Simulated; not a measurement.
# BHF (doublet): PBE, BLYP, r2SCAN, B97M-V, PBE0, B3LYP, wB97M-V, B2PLYP over vertical spin and charge gaps, def2-QZVPP

How well do these functionals follow the top wave-function level for BHF (doublet) over vertical spin and charge gaps?

Program: an electronic-structure code, Gaussian basis. Level of theory: def2-QZVPP, all electrons in the functionals, frozen cores in the correlation of double hybrids and RPA. These are calculated values, not measurements.

The runs, in order: PBE, BLYP, r2SCAN, B97M-V, PBE0, B3LYP, wB97M-V, B2PLYP, at charge 0, doublet; charge 0, quartet; charge 1, singlet; charge 1, triplet.

2 further runs of the same task are left out: 2 set aside as unsound or not needed.

### 1 What is computed

The geometry is a PBE0/def2-TZVP stationary point (not a proven minimum).

3 atoms, charge 0, spin multiplicity 2.

Atoms are counted from 1 here; the program's logs count them from 0.

Bond lengths: B1–F2 1.301 Å, B1–H3 1.206 Å. Angles: F2–B1–H3 121.0°.

No dispersion term is added; B97M-V, wB97M-V hold VV10 nonlocal correlation. B3LYP takes the VWN-RPA correlation.

The geometry shown and the zero of energy belong to the point charge 0, doublet. The yardstick, UCCSD(T), and other wave-function levels (R restricted, U unrestricted, valence and pair active spaces) come from earlier runs.

### 2 PBE, charge 0, doublet

Contents of in.yaml:

```yaml
crystal:
  periodic: [false, false, false]
  atoms:
    - {symbol: B, position_ang: [0.000000, -0.193343, 0.758138]}
    - {symbol: F, position_ang: [0.000000, 0.073312, -0.515115]}
    - {symbol: H, position_ang: [0.000000, 0.691921, 1.577603]}
basis:
  gaussian: {orbitals: "def2-QZVPP.json"}
magnetization: {spin_polarized: true, initial_magnetization: 1}
hamiltonian: {xc: {name: PBE}}
output: {orbitals: {seedname: orbitals}}
```

Launch:

```sh
$ dft run in.yaml --threads 1 --pin off --events-out ev --progress --plain --max-ram 2393MiB
```

Standard output:

```text
Functional definition: PBE
  name "PBE"
  cite "Perdew, Burke & Ernzerhof, Phys. Rev. Lett. 77, 3865 (1996) doi:10.1103/PhysRevLett.77.3865"
  parent pbe
  parameter kappa = 0.804
  parameter beta = 0.06672455060314922
  exchange = pbe_x(kappa = kappa, mu = beta*pi^2/3)
  correlation = pbe_c(beta = beta)
446 factors; their error is unknown
mean field evaluation 1: about -3404.8606 eV, gradient 1.9e1 eV
mean field evaluation 2: about -3403.1586 eV, gradient 3.3e1 eV
mean field evaluation 4: about -3406.1313 eV, gradient 6.5e-1 eV
mean field evaluation 8: about -3406.1311 eV, gradient 1.2e-2 eV
mean field -3406.13105482 eV, -125.1730075062 hartree, gradient 1.4e-5 eV, S^2 0.751737; 0 other end points of the search recorded, 0 dependent functions left out
reference -3406.13109414 eV, -125.1730089510 hartree; 8, 7 occupied and 136, 137 virtual orbitals, 446 factors
Total energy: -3406.13109414 eV, -125.1730089510 hartree
```

Run time: 2.2 s. Hardware: 1 thread of Arm Neoverse V2, shared host.

From the report: ⟨S²⟩ of the determinant 0.752 (pure doublet: 0.75).

### 3 PBE, charge 0, quartet

Changes to in.yaml since step 2:

```diff
@@ -8,3 +8,3 @@
   gaussian: {orbitals: "def2-QZVPP.json"}
-magnetization: {spin_polarized: true, initial_magnetization: 1}
+magnetization: {spin_polarized: true, initial_magnetization: 3}
 hamiltonian: {xc: {name: PBE}}
```

Launched as before.

Standard output (excerpt; [...] marks lines left out):

```text
Functional definition: PBE
  name "PBE"
  cite "Perdew, Burke & Ernzerhof, Phys. Rev. Lett. 77, 3865 (1996) doi:10.1103/PhysRevLett.77.3865"
  parent pbe
[...]
446 factors; their error is unknown
[...]
mean field -3399.21436990 eV, -124.9188240237 hartree, gradient 4.9e-6 eV, S^2 3.752265; 3 other end points of the search recorded, 0 dependent functions left out
reference -3399.21441601 eV, -124.9188257180 hartree; 9, 6 occupied and 135, 138 virtual orbitals, 446 factors
Total energy: -3399.21441601 eV, -124.9188257180 hartree
```

It took 3.6 s on 1 thread of Arm Neoverse V2, shared host.

From the report: ⟨S²⟩ of the determinant 3.752 (pure quartet: 3.75).

From charge 0, doublet: +667.4 kJ/mol.

### 4 PBE, charge 1, singlet

Changes to in.yaml since step 3:

```diff
@@ -8,3 +8,3 @@
   gaussian: {orbitals: "def2-QZVPP.json"}
-magnetization: {spin_polarized: true, initial_magnetization: 3}
+total_charge: 1
 hamiltonian: {xc: {name: PBE}}
```

Launched as before.

Standard output (excerpt; [...] marks lines left out):

```text
Functional definition: PBE
  name "PBE"
  cite "Perdew, Burke & Ernzerhof, Phys. Rev. Lett. 77, 3865 (1996) doi:10.1103/PhysRevLett.77.3865"
  parent pbe
[...]
446 factors; their error is unknown
[...]
mean field -3396.95375718 eV, -124.8357480383 hartree, gradient 5.5e-5 eV, S^2 0.000000; 0 other end points of the search recorded, 0 dependent functions left out
reference -3396.95378212 eV, -124.8357489551 hartree; 7, 7 occupied and 137, 137 virtual orbitals, 446 factors
Total energy: -3396.95378212 eV, -124.8357489551 hartree
```

Run time: 0.9 s. Hardware: 1 thread of Arm Neoverse V2, shared host.

From charge 0, doublet: +885.5 kJ/mol.

### 5 PBE, charge 1, triplet

Changes to in.yaml since step 4:

```diff
@@ -9,2 +9,3 @@
 total_charge: 1
+magnetization: {spin_polarized: true, initial_magnetization: 2}
 hamiltonian: {xc: {name: PBE}}
```

Launched as before.

Standard output (excerpt; [...] marks lines left out):

```text
Functional definition: PBE
  name "PBE"
  cite "Perdew, Burke & Ernzerhof, Phys. Rev. Lett. 77, 3865 (1996) doi:10.1103/PhysRevLett.77.3865"
  parent pbe
[...]
446 factors; their error is unknown
[...]
mean field -3391.64808598 eV, -124.6407682181 hartree, gradient 1.2e-5 eV, S^2 2.003042; 3 other end points of the search recorded, 0 dependent functions left out
reference -3391.64811735 eV, -124.6407693711 hartree; 8, 6 occupied and 136, 138 virtual orbitals, 446 factors
Total energy: -3391.64811735 eV, -124.6407693711 hartree
```

Wall time 3.7 s (1 thread of Arm Neoverse V2, shared host).

From the report: ⟨S²⟩ of the determinant 2.003 (pure triplet: 2.00).

From charge 0, doublet: +1397.4 kJ/mol.

### 6 BLYP, charge 0, doublet

Contents of in.yaml:

```yaml
crystal:
  periodic: [false, false, false]
  atoms:
    - {symbol: B, position_ang: [0.000000, -0.193343, 0.758138]}
    - {symbol: F, position_ang: [0.000000, 0.073312, -0.515115]}
    - {symbol: H, position_ang: [0.000000, 0.691921, 1.577603]}
basis:
  gaussian: {orbitals: "def2-QZVPP.json"}
magnetization: {spin_polarized: true, initial_magnetization: 1}
hamiltonian: {xc: {name: BLYP}}
```

Launched as before.

Standard output (excerpt; [...] marks lines left out):

```text
Functional definition: BLYP
  name "BLYP"
  cite "Becke, Phys. Rev. A 38, 3098 (1988) doi:10.1103/PhysRevA.38.3098"
  cite "Lee, Yang & Parr, Phys. Rev. B 37, 785 (1988) doi:10.1103/PhysRevB.37.785"
[...]
446 factors; their error is unknown
[...]
mean field -3409.51123402 eV, -125.2972268005 hartree, gradient 1.6e-5 eV, S^2 0.751518; 0 other end points of the search recorded, 0 dependent functions left out
reference -3409.51149196 eV, -125.2972362797 hartree; 8, 7 occupied and 136, 137 virtual orbitals, 446 factors
Total energy: -3409.51149196 eV, -125.2972362797 hartree
```

It took 2.1 s on 1 thread of Arm Neoverse V2, shared host.

From the report: ⟨S²⟩ of the determinant 0.752 (pure doublet: 0.75).

### 7 BLYP, charge 0, quartet

Changes to in.yaml since step 6:

```diff
@@ -8,3 +8,3 @@
   gaussian: {orbitals: "def2-QZVPP.json"}
-magnetization: {spin_polarized: true, initial_magnetization: 1}
+magnetization: {spin_polarized: true, initial_magnetization: 3}
 hamiltonian: {xc: {name: BLYP}}
```

The command is unchanged.

Standard output (excerpt; [...] marks lines left out):

```text
Functional definition: BLYP
  name "BLYP"
  cite "Becke, Phys. Rev. A 38, 3098 (1988) doi:10.1103/PhysRevA.38.3098"
  cite "Lee, Yang & Parr, Phys. Rev. B 37, 785 (1988) doi:10.1103/PhysRevB.37.785"
[...]
446 factors; their error is unknown
[...]
mean field -3402.34350373 eV, -125.0338175708 hartree, gradient 5.0e-5 eV, S^2 3.752490; 3 other end points of the search recorded, 0 dependent functions left out
reference -3402.34376940 eV, -125.0338273339 hartree; 9, 6 occupied and 135, 138 virtual orbitals, 446 factors
Total energy: -3402.34376940 eV, -125.0338273339 hartree
```

It took 4 s on 1 thread of Arm Neoverse V2, shared host.

From the report: ⟨S²⟩ of the determinant 3.752 (pure quartet: 3.75).

From charge 0, doublet: +691.6 kJ/mol.

### 8 BLYP, charge 1, singlet

Changes to in.yaml since step 7:

```diff
@@ -8,3 +8,3 @@
   gaussian: {orbitals: "def2-QZVPP.json"}
-magnetization: {spin_polarized: true, initial_magnetization: 3}
+total_charge: 1
 hamiltonian: {xc: {name: BLYP}}
```

Same command.

Standard output (excerpt; [...] marks lines left out):

```text
Functional definition: BLYP
  name "BLYP"
  cite "Becke, Phys. Rev. A 38, 3098 (1988) doi:10.1103/PhysRevA.38.3098"
  cite "Lee, Yang & Parr, Phys. Rev. B 37, 785 (1988) doi:10.1103/PhysRevB.37.785"
[...]
446 factors; their error is unknown
[...]
mean field -3400.43395923 eV, -124.9636431049 hartree, gradient 8.2e-5 eV, S^2 0.000000; 0 other end points of the search recorded, 0 dependent functions left out
reference -3400.43416889 eV, -124.9636508095 hartree; 7, 7 occupied and 137, 137 virtual orbitals, 446 factors
Total energy: -3400.43416889 eV, -124.9636508095 hartree
```

Run time: 1.2 s. Hardware: 1 thread of Arm Neoverse V2, shared host.

From charge 0, doublet: +875.8 kJ/mol.

### 9 BLYP, charge 1, triplet

Changes to in.yaml since step 8:

```diff
@@ -9,2 +9,3 @@
 total_charge: 1
+magnetization: {spin_polarized: true, initial_magnetization: 2}
 hamiltonian: {xc: {name: BLYP}}
```

Launched as before.

Standard output (excerpt; [...] marks lines left out):

```text
Functional definition: BLYP
  name "BLYP"
  cite "Becke, Phys. Rev. A 38, 3098 (1988) doi:10.1103/PhysRevA.38.3098"
  cite "Lee, Yang & Parr, Phys. Rev. B 37, 785 (1988) doi:10.1103/PhysRevB.37.785"
[...]
446 factors; their error is unknown
[...]
mean field -3395.05875634 eV, -124.7661080420 hartree, gradient 1.6e-5 eV, S^2 2.002804; 4 other end points of the search recorded, 0 dependent functions left out
reference -3395.05898054 eV, -124.7661162813 hartree; 8, 6 occupied and 136, 138 virtual orbitals, 446 factors
Total energy: -3395.05898054 eV, -124.7661162813 hartree
```

Wall time 5 s (1 thread of Arm Neoverse V2, shared host).

From the report: ⟨S²⟩ of the determinant 2.003 (pure triplet: 2.00).

From charge 0, doublet: +1394.5 kJ/mol.

### 10 r2SCAN, charge 0, doublet

Changes to in.yaml since step 9:

```diff
@@ -8,4 +8,3 @@
   gaussian: {orbitals: "def2-QZVPP.json"}
-total_charge: 1
-magnetization: {spin_polarized: true, initial_magnetization: 2}
-hamiltonian: {xc: {name: BLYP}}
+magnetization: {spin_polarized: true, initial_magnetization: 1}
+hamiltonian: {xc: {name: r2SCAN}}
```

The command is unchanged.

Standard output (excerpt; [...] marks lines left out):

```text
Functional definition: r2SCAN
  name "r2SCAN"
  cite "Furness, Kaplan, Ning, Perdew & Sun, J. Phys. Chem. Lett. 11, 8208 (2020) doi:10.1021/acs.jpclett.0c02405"
  cite "Furness, Kaplan, Ning, Perdew & Sun, J. Phys. Chem. Lett. 11, 9248 (2020) doi:10.1021/acs.jpclett.0c03077"
  parent r2scan
[...]
446 factors; their error is unknown
[...]
mean field -3408.35059331 eV, -125.2545740413 hartree, gradient 2.7e-5 eV, S^2 0.752893; 0 other end points of the search recorded, 0 dependent functions left out
reference -3408.35060756 eV, -125.2545745649 hartree; 8, 7 occupied and 136, 137 virtual orbitals, 446 factors
Total energy: -3408.35060756 eV, -125.2545745649 hartree
```

Wall time 3.6 s (1 thread of Arm Neoverse V2, shared host).

From the report: ⟨S²⟩ of the determinant 0.753 (pure doublet: 0.75).

### 11 r2SCAN, charge 0, quartet

Changes to in.yaml since step 10:

```diff
@@ -8,3 +8,3 @@
   gaussian: {orbitals: "def2-QZVPP.json"}
-magnetization: {spin_polarized: true, initial_magnetization: 1}
+magnetization: {spin_polarized: true, initial_magnetization: 3}
 hamiltonian: {xc: {name: r2SCAN}}
```

The command is unchanged.

Standard output (excerpt; [...] marks lines left out):

```text
Functional definition: r2SCAN
  name "r2SCAN"
  cite "Furness, Kaplan, Ning, Perdew & Sun, J. Phys. Chem. Lett. 11, 8208 (2020) doi:10.1021/acs.jpclett.0c02405"
  cite "Furness, Kaplan, Ning, Perdew & Sun, J. Phys. Chem. Lett. 11, 9248 (2020) doi:10.1021/acs.jpclett.0c03077"
  parent r2scan
[...]
446 factors; their error is unknown
[...]
mean field -3401.47927139 eV, -125.0020576180 hartree, gradient 3.9e-5 eV, S^2 3.754484; 0 other end points of the search recorded, 0 dependent functions left out
reference -3401.47928956 eV, -125.0020582860 hartree; 9, 6 occupied and 135, 138 virtual orbitals, 446 factors
Total energy: -3401.47928956 eV, -125.0020582860 hartree
```

Run time: 3.6 s. Hardware: 1 thread of Arm Neoverse V2, shared host.

From the report: ⟨S²⟩ of the determinant 3.754 (pure quartet: 3.75).

From charge 0, doublet: +663.0 kJ/mol.

### 12 r2SCAN, charge 1, singlet

Changes to in.yaml since step 11:

```diff
@@ -8,3 +8,3 @@
   gaussian: {orbitals: "def2-QZVPP.json"}
-magnetization: {spin_polarized: true, initial_magnetization: 3}
+total_charge: 1
 hamiltonian: {xc: {name: r2SCAN}}
```

Launched as before.

Standard output (excerpt; [...] marks lines left out):

```text
Functional definition: r2SCAN
  name "r2SCAN"
  cite "Furness, Kaplan, Ning, Perdew & Sun, J. Phys. Chem. Lett. 11, 8208 (2020) doi:10.1021/acs.jpclett.0c02405"
  cite "Furness, Kaplan, Ning, Perdew & Sun, J. Phys. Chem. Lett. 11, 9248 (2020) doi:10.1021/acs.jpclett.0c03077"
  parent r2scan
[...]
446 factors; their error is unknown
[...]
mean field -3398.99391076 eV, -124.9107222995 hartree, gradient 1.5e-5 eV, S^2 0.000000; 0 other end points of the search recorded, 0 dependent functions left out
reference -3398.99391770 eV, -124.9107225547 hartree; 7, 7 occupied and 137, 137 virtual orbitals, 446 factors
Total energy: -3398.99391770 eV, -124.9107225547 hartree
```

It took 2.1 s on 1 thread of Arm Neoverse V2, shared host.

From charge 0, doublet: +902.8 kJ/mol.

### 13 r2SCAN, charge 1, triplet

Changes to in.yaml since step 12:

```diff
@@ -9,2 +9,3 @@
 total_charge: 1
+magnetization: {spin_polarized: true, initial_magnetization: 2}
 hamiltonian: {xc: {name: r2SCAN}}
```

The command is unchanged.

Standard output (excerpt; [...] marks lines left out):

```text
Functional definition: r2SCAN
  name "r2SCAN"
  cite "Furness, Kaplan, Ning, Perdew & Sun, J. Phys. Chem. Lett. 11, 8208 (2020) doi:10.1021/acs.jpclett.0c02405"
  cite "Furness, Kaplan, Ning, Perdew & Sun, J. Phys. Chem. Lett. 11, 9248 (2020) doi:10.1021/acs.jpclett.0c03077"
  parent r2scan
[...]
446 factors; their error is unknown
[...]
mean field -3393.80769982 eV, -124.7201325628 hartree, gradient 8.7e-5 eV, S^2 2.006360; 0 other end points of the search recorded, 0 dependent functions left out
reference -3393.80770949 eV, -124.7201329184 hartree; 8, 6 occupied and 136, 138 virtual orbitals, 446 factors
Total energy: -3393.80770949 eV, -124.7201329184 hartree
```

Wall time 3.5 s (1 thread of Arm Neoverse V2, shared host).

From the report: ⟨S²⟩ of the determinant 2.006 (pure triplet: 2.00).

From charge 0, doublet: +1403.2 kJ/mol.

(Part 1 of 3 ends here.)
